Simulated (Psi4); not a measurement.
# C5H8 (1,1-dimethylallene): wB97X/def2-SVP

What is the vertical ionisation energy of C5H8 (1,1-dimethylallene) at wB97X/def2-SVP? 

The calculation is run with Psi4 1.11.

1 further run of the same task is left out (set aside as unsound or not needed).

**Experimental background.**

NIST CCCBDB quotes, for the gas: dipole moment 0.55 D.

The results are compared with them further down.

**1. The system as given**

C5H8 has 13 atoms, charge 0, and is taken as a singlet. As SMILES, `C=C=C(C)C`. Geometry: relaxed at PBE0-D4/def2-TZVP.

Bond lengths: C1–C2 1.301 Å, C2–C3 1.304 Å, C3–C4 1.501 Å, C3–C5 1.501 Å, C1–H6 1.086 Å, C1–H7 1.086 Å, C4–H8 1.095 Å, C4–H9 1.089 Å, C4–H10 1.095 Å, C5–H11 1.095 Å, C5–H12 1.095 Å, C5–H13 1.089 Å. Some angles: C1–C2–C3 180.0°, C2–C3–C4 121.6°, C2–C3–C5 121.6°, C4–C3–C5 116.8°, C2–C1–H6 121.4°, C2–C1–H7 121.4°, C3–C4–H8 110.4°, C3–C4–H9 111.7°, C3–C4–H10 110.4°, C3–C5–H11 110.4°.

**2. Energy and gradient at wB97X/def2-SVP**

File job.dat:

```
memory 1600 MB

molecule m {
  0 1
  C     -1.820820     0.665170    -1.416290
  C     -0.833910     0.304840    -0.648500
  C      0.155090    -0.056520     0.120770
  C      0.831080     0.916070     1.043000
  C      0.672960    -1.465510     0.126930
  H     -2.851840     0.603780    -1.080100
  H     -1.649170     1.040300    -2.421080
  H      0.757220     0.573430     2.080400
  H      0.391020     1.910190     0.974110
  H      1.897460     0.989890     0.805400
  H      0.590230    -1.898640     1.129240
  H      1.733980    -1.483800    -0.143160
  H      0.126690    -2.099200    -0.570700
  symmetry c1
}

set globals {
  basis def2-SVP
  puream true
  e_convergence 1e-09
  d_convergence 1e-08
  scf_type pk
  dft_radial_points 99
  dft_spherical_points 590
}

E, wfn = gradient("wb97x", return_wfn=True)
```

Command:

```sh
psi4 -n 1 job.dat job.out
```

job.out:

```text
[...]
  Running in c1 symmetry.
[...]
  Nuclear repulsion =  157.918133709685065
[...]
  Multiplicity = 1
[...]
  Nalpha       = 19
  Nbeta        = 19
[...]
    Number of basis functions: 110
[...]
   @RKS iter   1:  -194.89976513563178   -6.30329e-01   5.10347e-03 ADIIS/DIIS
[...]
   @RKS iter  12:  -195.09128687057546   -1.25056e-12   1.86074e-09 DIIS
[...]
    Orbital Energies [Eh]
    ---------------------
    Doubly Occupied:
       1A    -10.279668     2A    -10.273614     3A    -10.269045
       4A    -10.269031     5A    -10.268262     6A     -0.943286
       7A     -0.862589     8A     -0.816439     9A     -0.750692
      10A     -0.602743    11A     -0.566643    12A     -0.557977
      13A     -0.538238    14A     -0.531832    15A     -0.494240
      16A     -0.482105    17A     -0.465343    18A     -0.360636
      19A     -0.335708
[...]
  @RKS Final Energy:  -195.09128687057546
   => Energetics <=
    Nuclear Repulsion Energy =            157.9181337096850655
    One-Electron Energy =                -573.1818684905996406
    Two-Electron Energy =                 240.6559107112211677
    DFT Exchange-Correlation Energy =     -20.4834628008820694
    Empirical Dispersion Energy =           0.0000000000000000
    VV10 Nonlocal Energy =                  0.0000000000000000
    Total Energy =                       -195.0912868705754590
[...]
 Multipole Moments:
 ------------------------------------------------------------------------------------
     Multipole            Electronic (a.u.)      Nuclear  (a.u.)        Total (a.u.)
 ------------------------------------------------------------------------------------
 L = 1.  Multiply by 2.5417464519 to convert [e a0] to [Debye]
 Dipole X            :         -1.9554270            2.1392247            0.1837977
 Dipole Y            :          0.7150386           -0.7822296           -0.0671909
 Dipole Z            :         -1.5204353            1.6632938            0.1428585
 Magnitude           :                                                    0.2422907
[...]
  -Total Gradient:
     Atom            X                  Y                   Z
    ------   -----------------  -----------------  -----------------
       1        0.004285511665    -0.001566524275     0.003330969906
       2        0.000898370361    -0.000330341164     0.000696086153
       3       -0.005742699351     0.002106997157    -0.004461369034
       4       -0.000054388190     0.001321773247     0.000372050045
       5       -0.000228590073    -0.001228979912    -0.000598938707
       6        0.006314090592     0.000485307866    -0.002360299157
       7       -0.001366151534    -0.002296320724     0.006210029718
       8        0.000429462909     0.001447799388    -0.005061532244
       9        0.002267123414    -0.005822692808     0.000129494989
      10       -0.005123495857    -0.000571457648     0.001144835363
      11        0.000493263224     0.002263644333    -0.004743670736
      12       -0.005076721679     0.000249235346     0.001451557716
[...]
```

Wall time 37 s (1 thread of Intel Xeon 6975P-C (Granite Rapids), shared host); peak memory 0.71 GiB.

**3. The doublet cation, same level**

File calc.dat:

```
memory 1.6 GB

molecule m {
  1 2
  C     -1.820820     0.665170    -1.416290
  C     -0.833910     0.304840    -0.648500
  C      0.155090    -0.056520     0.120770
  C      0.831080     0.916070     1.043000
  C      0.672960    -1.465510     0.126930
  H     -2.851840     0.603780    -1.080100
  H     -1.649170     1.040300    -2.421080
  H      0.757220     0.573430     2.080400
  H      0.391020     1.910190     0.974110
  H      1.897460     0.989890     0.805400
  H      0.590230    -1.898640     1.129240
  H      1.733980    -1.483800    -0.143160
  H      0.126690    -2.099200    -0.570700
  symmetry c1
  no_reorient
  no_com
}

set reference uks
set puream true
set e_convergence 1e-09
set d_convergence 1e-08
set scf_type pk
set dft_radial_points 99
set dft_spherical_points 590
set maxiter 100

gradient("wb97x/def2-SVP")
```

Command:

```sh
psi4 -n 1 calc.dat calc.out
```

calc.out, cut to the lines that bear on the results:

```text
[...]
  Running in c1 symmetry.
[...]
  Nuclear repulsion =  157.918133709685065
[...]
  Multiplicity = 2
[...]
  Nalpha       = 19
  Nbeta        = 18
[...]
    Number of basis functions: 110
[...]
   @UKS iter   1:  -194.64112073805018   -3.71685e-01   4.11842e-03 ADIIS/DIIS
[...]
   @UKS iter  16:  -194.76222601214221   -6.36646e-12   7.19854e-09 DIIS
[...]
   @S^2 Observed:                7.548399374E-01
[...]
  @UKS Final Energy:  -194.76222601214221
   => Energetics <=
    Nuclear Repulsion Energy =            157.9181337096850655
    One-Electron Energy =                -564.3648641456572932
    Two-Electron Energy =                 232.0171648179505723
    DFT Exchange-Correlation Energy =     -20.3326603941205803
    Empirical Dispersion Energy =           0.0000000000000000
    VV10 Nonlocal Energy =                  0.0000000000000000
    Total Energy =                       -194.7622260121422073
[...]
 Multipole Moments:
[...]
  -Total Gradient:
     Atom            X                  Y                   Z
    ------   -----------------  -----------------  -----------------
       1       -0.023230041321     0.008481394915    -0.018075901797
       2        0.093790598153    -0.034269105749     0.072954064687
       3       -0.093624499027     0.034218873563    -0.072806697077
       4        0.013421721561    -0.002296271766     0.011211467719
       5        0.013031131992    -0.007373986142     0.009326979072
       6        0.009221493244     0.001122667467    -0.004482057962
       7       -0.003096308593    -0.003364035794     0.009248227124
       8       -0.000494598021     0.005056026835    -0.004865397991
       9        0.001973839910    -0.005462414083     0.000000330707
      10       -0.006204765773     0.002964478380     0.001523855753
      11       -0.000821853951    -0.000398355481    -0.006979464072
      12       -0.006560105262    -0.002480962632    -0.000609722547
[...]
```

It took 62 s on 1 thread of Intel Xeon 6975P-C (Granite Rapids), shared host; peak memory 0.72 GiB.

**4. Outcome**

Level: wB97X/def2-SVP.

| quantity | value |
| --- | --- |
| singlet C5H8: total energy | -195.09129 Eh |
| singlet C5H8: dipole moment | 0.62 D |
| singlet C5H8: HOMO energy | -9.14 eV |
| singlet C5H8: LUMO energy | 3.10 eV |
| singlet C5H8: HOMO–LUMO gap | 12.24 eV |
| singlet C5H8: largest force on an atom | 0.389 eV/Å |
| doublet cation: total energy | -194.76223 Eh |
| doublet cation: HOMO energy (highest over α and β) | -16.24 eV |
| doublet cation: LUMO energy (lowest over α and β) | -8.74 eV |
| doublet cation: ⟨S²⟩ | 0.755 |
| doublet cation: largest force on an atom | 6.359 eV/Å |
| vertical ionisation energy (to the doublet cation) | 8.954 eV |

**Reading.** The vertical ionisation energy comes to 8.95 eV (864 kJ/mol). The largest force (singlet C5H8) is 0.39 eV/Å: the shape isn't a stationary point for this species at this level. The negative HOMO energy of the first species, 9.14 eV, lies 0.18 eV above that difference. At wB97X/def2-SVP: The measured dipole moment is 0.55 D (NIST CCCBDB); the computed value is 0.07 D (12 %) too high.
